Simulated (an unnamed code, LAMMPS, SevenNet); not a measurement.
## Lattice constant a of zinc-blende HgSe: levels of theory against measurement

Reference value: 6.085 Å (measured, 293 K, not corrected to a static lattice; as tabulated in Cardona et al. (2009), arXiv:0908.2634).

Question: What do Stillinger–Weber CdTeZnSeHgS0.sw, SevenNet-l3i5, PBE, rVV10, HSE06 give, and how far is each from the reference?

Answer: 
```json
[
 {"level (code)": "Stillinger–Weber CdTeZnSeHgS0.sw (LAMMPS)", "value (Å)": "6.084", "difference (%)": "-0.02"},
 {"level (code)": "SevenNet-l3i5", "value (Å)": "6.277", "difference (%)": "+3.16"},
 {"level (code)": "PBE (unnamed code)", "value (Å)": "6.260", "difference (%)": "+2.88"},
 {"level (code)": "rVV10 (unnamed code)", "value (Å)": "6.281", "difference (%)": "+3.22"},
 {"level (code)": "HSE06 (unnamed code)", "value (Å)": "6.179", "difference (%)": "+1.54"}
]
```

Leaving aside Stillinger–Weber CdTeZnSeHgS0.sw (fitted to chosen data, so its agreement may be built in): Of the ranked levels HSE06 (+1.54 %) comes nearest. Once the reference is moved by up to 0.50 % (a margin picked here for doubts on the reference and the settings, and for temperature and zero-point motion) and values within 0.10 % count as equal, the farthest can be rVV10 (+3.22 %) or SevenNet-l3i5 (+3.16 %). All 4 levels lie above the reference.

The measured value isn't corrected to a static lattice, so vibrations enter the comparison. A static lattice is as a rule a little smaller than the measured one.  Density-functional levels without +SOC have no spin–orbit coupling. Stillinger–Weber CdTeZnSeHgS0.sw: the potential file covers more elements than this solid holds. rVV10: a lattice constant 3.22 % too long makes the volume about a tenth too large. The cell was held in the zinc-blende structure, so no other phase is behind this. Cutoffs and k meshes differ between the levels. The unnamed code's density-functional and Hartree–Fock values are scalar-relativistic unless marked +SOC, with PAW data made under PBE.

Empirical potentials (Stillinger–Weber CdTeZnSeHgS0.sw) are fitted to chosen data: where that held the value shown, agreement is built in, and what lay outside the fit can be far off. Machine-learned potentials (SevenNet-l3i5) are trained on DFT data: a solid inside that data is no test of them.

Differences are worked out from the printed values.

The unnamed code is a first-principles code.
